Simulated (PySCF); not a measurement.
PySCF input (M06-2X/def2-TZVPD):

```python
from pyscf import gto, scf, dft

mol = gto.M(
    atom='''
    N    -0.00830295   -0.00857741    1.41153999
    C     0.00810884    0.00837688   -1.37854107
    C    -0.00946765    1.13487320    0.72647824
    C     0.00100216   -1.14361852    0.71269428
    C     0.00942122   -1.18916620   -0.67673701
    C    -0.00154475    1.19730303   -0.66229982
    H     0.01447612    0.01495463   -2.46100794
    H    -0.01710307    2.04593336    1.31559467
    H     0.00177208   -2.06177112    1.29074470
    H     0.01679961   -2.14109152   -1.19083558
    H    -0.00294306    2.15540611   -1.16484348
    ''',
    basis='def2-tzvpd',
    charge=0,
    spin=0,
    verbose=4,
)

mf = dft.RKS(mol, xc='m062x').density_fit(auxbasis='def2-universal-jkfit')
mf.grids.level = 4
mf.conv_tol = 1e-9
mf.max_cycle = 100
mf.max_memory = 1500
mf.kernel()
if not mf.converged:
    mf = mf.newton()
    mf.kernel(mf.make_rdm1())
mf.analyze()
```

Output:

```
PySCF version 2.14.0

[INPUT] verbose = 4
[INPUT] num. atoms = 11
[INPUT] num. electrons = 42
[INPUT] charge = 0
[INPUT] spin (= nelec alpha-beta = 2S) = 0
[INPUT] symmetry False subgroup None
[INPUT] Mole.unit = angstrom
[INPUT] Symbol           X                Y                Z      unit          X                Y                Z       unit  Magmom
[INPUT]  1 N     -0.008302950000  -0.008577410000   1.411539990000 AA   -0.015690301526  -0.016208955758   2.667423994971 Bohr   0.0
[INPUT]  2 C      0.008108840000   0.008376880000  -1.378541070000 AA    0.015323486788   0.015830008978  -2.605065073765 Bohr   0.0
[INPUT]  3 C     -0.009467650000   1.134873200000   0.726478240000 AA   -0.017891265543   2.144599534109   1.372844909056 Bohr   0.0
[INPUT]  4 C      0.001002160000  -1.143618520000   0.712694280000 AA    0.001893807933  -2.161125793780   1.346796999744 Bohr   0.0
[INPUT]  5 C      0.009421220000  -1.189166200000  -0.676737010000 AA    0.017803525559  -2.247198434590  -1.278847607257 Bohr   0.0
[INPUT]  6 C     -0.001544750000   1.197303030000  -0.662299820000 AA   -0.002919154431   2.262574814812  -1.251565272149 Bohr   0.0
[INPUT]  7 H      0.014476120000   0.014954630000  -2.461007940000 AA    0.027355902146   0.028260154994  -4.650630996980 Bohr   0.0
[INPUT]  8 H     -0.017103070000   2.045933360000   1.315594670000 AA   -0.032320118189   3.866253719511   2.486113617238 Bohr   0.0
[INPUT]  9 H      0.001772080000  -2.061771120000   1.290744700000 AA    0.003348745871  -3.896182748338   2.439153979734 Bohr   0.0
[INPUT] 10 H      0.016799610000  -2.141091520000  -1.190835580000 AA    0.031746661900  -4.046076580429  -2.250353105588 Bohr   0.0
[INPUT] 11 H     -0.002943060000   2.155406110000  -1.164843480000 AA   -0.005561577368   4.073127235114  -2.201235155185 Bohr   0.0

nuclear repulsion = 206.750989785005
number of shells = 103
number of NR pGTOs = 367
number of NR cGTOs = 267
basis = def2-tzvpd
ecp = {}

******** <class 'pyscf.df.df_jk.DFRKS'> ********
method = DFRKS
initial guess = minao
damping factor = 0
level_shift factor = 0
DIIS = <class 'pyscf.scf.diis.CDIIS'>
diis_start_cycle = 1
diis_space = 8
diis_damp = 0
SCF conv_tol = 1e-09
SCF conv_tol_grad = None
SCF max_cycles = 100
direct_scf = False
XC library pyscf.dft.libxc version 7.1.2
    S. Lehtola, C. Steigemann, M. J. T. Oliveira, and M. A. L. Marques,  SoftwareX 7, 1–5 (2018)
XC functionals = m062x
    Y. Zhao and D. G. Truhlar,  Theor. Chem. Acc. 120, 215 (2008)
    Y. Zhao and D. G. Truhlar,  Theor. Chem. Acc. 120, 215 (2008)
radial grids:
    Treutler-Ahlrichs [JCP 102, 346 (1995); DOI:10.1063/1.469408] (M4) radial grids

becke partition: Becke, JCP 88, 2547 (1988); DOI:10.1063/1.454033
pruning grids: <function nwchem_prune>
grids dens level: 4
symmetrized grids: False
atomic radii adjust function: <function treutler_atomic_radii_adjust>
small_rho_cutoff = 0
Set gradient conv threshold to 3.16228e-05
Initial guess from minao.
tot grids = 249456
******** <class 'pyscf.df.df.DF'> ********
[...]
cycle= 11 E= -248.266363846728  delta_E= -7.32e-11  |g|= 3.69e-06  |ddm|= 6.41e-05
  HOMO = -0.322150560840915  LUMO = -0.000803450583448374  gap/eV = 8.74430
Extra cycle  E= -248.266363846732  delta_E= -4.04e-12  |g|= 2.64e-06  |ddm|= 1.72e-05
converged SCF energy = -248.266363846732
**** SCF Summaries ****
Total Energy =                        -248.266363846731736
Nuclear Repulsion Energy =             206.750989785005061
One-electron Energy =                 -742.929698264340800
Two-electron Energy =                  287.912344632604004
Two-electron Coulomb Energy =          323.725627809442642
DFT Exchange-Correlation Energy =      -35.813283176838610
HOMO-LUMO gap [eV] =                     8.744300263627430
**** MO energy ****
MO #1   energy= -14.7498627307291  occ= 2
MO #2   energy= -10.5775438818313  occ= 2
MO #3   energy= -10.5775290866962  occ= 2
MO #4   energy= -10.5637174977021  occ= 2
MO #5   energy= -10.5530104272813  occ= 2
MO #6   energy= -10.5529717535031  occ= 2
MO #7   energy= -1.05668631075563  occ= 2
MO #8   energy= -0.909427016429717 occ= 2
MO #9   energy= -0.863439882599174 occ= 2
MO #10  energy= -0.718488063755214 occ= 2
MO #11  energy= -0.716651425743659 occ= 2
MO #12  energy= -0.611314133822844 occ= 2
MO #13  energy= -0.553268047195133 occ= 2
MO #14  energy= -0.545704228280467 occ= 2
MO #15  energy= -0.499465736688182 occ= 2
MO #16  energy= -0.477904684818932 occ= 2
MO #17  energy= -0.47526077765444  occ= 2
MO #18  energy= -0.42762987244982  occ= 2
MO #19  energy= -0.351036149403457 occ= 2
MO #20  energy= -0.326729218029078 occ= 2
MO #21  energy= -0.322150560840915 occ= 2
MO #22  energy= -0.000803450583448374 occ= 0
MO #23  energy= 0.0114351822312247 occ= 0
MO #24  energy= 0.0159149257505345 occ= 0
MO #25  energy= 0.0329689239026569 occ= 0
MO #26  energy= 0.0385850705663854 occ= 0
MO #27  energy= 0.0594668301737565 occ= 0
MO #28  energy= 0.0639623850189876 occ= 0
MO #29  energy= 0.086241716942757  occ= 0
MO #30  energy= 0.126521805042366  occ= 0
MO #31  energy= 0.137640595895046  occ= 0
MO #32  energy= 0.144797300714378  occ= 0
MO #33  energy= 0.149545507240737  occ= 0
MO #34  energy= 0.153414547306888  occ= 0
MO #35  energy= 0.156024605197871  occ= 0
MO #36  energy= 0.156619483755561  occ= 0
MO #37  energy= 0.182136660062677  occ= 0
MO #38  energy= 0.187912703127949  occ= 0
MO #39  energy= 0.203385651219135  occ= 0
MO #40  energy= 0.207414635597218  occ= 0
MO #41  energy= 0.219434724610539  occ= 0
MO #42  energy= 0.219922393896868  occ= 0
MO #43  energy= 0.228566822096173  occ= 0
MO #44  energy= 0.239030532084124  occ= 0
MO #45  energy= 0.244554046960286  occ= 0
MO #46  energy= 0.244831435490352  occ= 0
MO #47  energy= 0.256500045653296  occ= 0
MO #48  energy= 0.264324537545214  occ= 0
MO #49  energy= 0.274293930072528  occ= 0
MO #50  energy= 0.281996522893333  occ= 0
MO #51  energy= 0.283979710545859  occ= 0
MO #52  energy= 0.290837567936422  occ= 0
MO #53  energy= 0.30682989975156   occ= 0
MO #54  energy= 0.314397101324912  occ= 0
MO #55  energy= 0.322405384136862  occ= 0
MO #56  energy= 0.325657420758189  occ= 0
MO #57  energy= 0.350784005796323  occ= 0
MO #58  energy= 0.354865488254588  occ= 0
MO #59  energy= 0.35530896285842   occ= 0
MO #60  energy= 0.355633816965771  occ= 0
MO #61  energy= 0.359998137728574  occ= 0
MO #62  energy= 0.372400067410416  occ= 0
MO #63  energy= 0.376409017817955  occ= 0
MO #64  energy= 0.384025125390711  occ= 0
MO #65  energy= 0.392496800905645  occ= 0
MO #66  energy= 0.392871228697188  occ= 0
MO #67  energy= 0.395430873815381  occ= 0
MO #68  energy= 0.400718231416989  occ= 0
MO #69  energy= 0.433899982208856  occ= 0
MO #70  energy= 0.448603278988573  occ= 0
MO #71  energy= 0.452692915359027  occ= 0
MO #72  energy= 0.470592258763854  occ= 0
MO #73  energy= 0.478339893629183  occ= 0
MO #74  energy= 0.487954040821714  occ= 0
MO #75  energy= 0.491066612527643  occ= 0
MO #76  energy= 0.500975543461953  occ= 0
MO #77  energy= 0.501157349557877  occ= 0
MO #78  energy= 0.505620463260917  occ= 0
MO #79  energy= 0.518539895176155  occ= 0
MO #80  energy= 0.519664526043003  occ= 0
MO #81  energy= 0.535171620604425  occ= 0
MO #82  energy= 0.541199409931605  occ= 0
MO #83  energy= 0.545198792752671  occ= 0
MO #84  energy= 0.571545742070002  occ= 0
MO #85  energy= 0.573423975159316  occ= 0
MO #86  energy= 0.575131038211265  occ= 0
MO #87  energy= 0.588985722274996  occ= 0
MO #88  energy= 0.61760868915322   occ= 0
MO #89  energy= 0.627916945269784  occ= 0
MO #90  energy= 0.645808797069825  occ= 0
MO #91  energy= 0.657731558836882  occ= 0
MO #92  energy= 0.658320923158569  occ= 0
MO #93  energy= 0.676841138080257  occ= 0
MO #94  energy= 0.680470645254352  occ= 0
MO #95  energy= 0.693717165537571  occ= 0
MO #96  energy= 0.703509599199449  occ= 0
MO #97  energy= 0.712671145488805  occ= 0
MO #98  energy= 0.716593561984397  occ= 0
MO #99  energy= 0.724225236836144  occ= 0
MO #100 energy= 0.73754214802142   occ= 0
MO #101 energy= 0.738316798046098  occ= 0
MO #102 energy= 0.739476055184589  occ= 0
MO #103 energy= 0.763418004976913  occ= 0
MO #104 energy= 0.771155758338746  occ= 0
MO #105 energy= 0.789630045257177  occ= 0
MO #106 energy= 0.794454839465906  occ= 0
MO #107 energy= 0.810367621674677  occ= 0
[...]
```
